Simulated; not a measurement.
A calculation on rock-salt NaI returned lattice constant a 6.408 Å, formation enthalpy -1.270 eV/atom.

For reference: lattice constant a 6.409 Å (measured, low temperature, no zero-point or thermal correction; as tabulated in Doll and Stoll (1998), arXiv:cond-mat/9801031); formation enthalpy -1.492 eV/atom (measured, 298 K, copied from a table, unchecked, not corrected to a static lattice; as tabulated in NASA TM-4513).

Problem. Which level of theory produced these numbers?
A) r²SCAN
B) LDA
C) PBE
D) PBE-D4

Solution. D, PBE-D4. In one of the relaxed cells behind the PBE-D4 formation enthalpy, a distance lies near a switch of the dispersion term, which can move that cell; the NaI relaxation itself gave no such warning.

The others give: r²SCAN 6.461 Å, -1.484 eV/atom; LDA 6.260 Å, -1.272 eV/atom; PBE 6.530 Å, -1.280 eV/atom.

Unless a cell is named, each level is at its own relaxed cell (LDA 30.66, PBE 34.80, PBE-D4 32.89, r²SCAN 33.71 Å³/atom).

The program's density-functional and Hartree–Fock values are scalar-relativistic unless marked +SOC, with PAW data made under PBE.
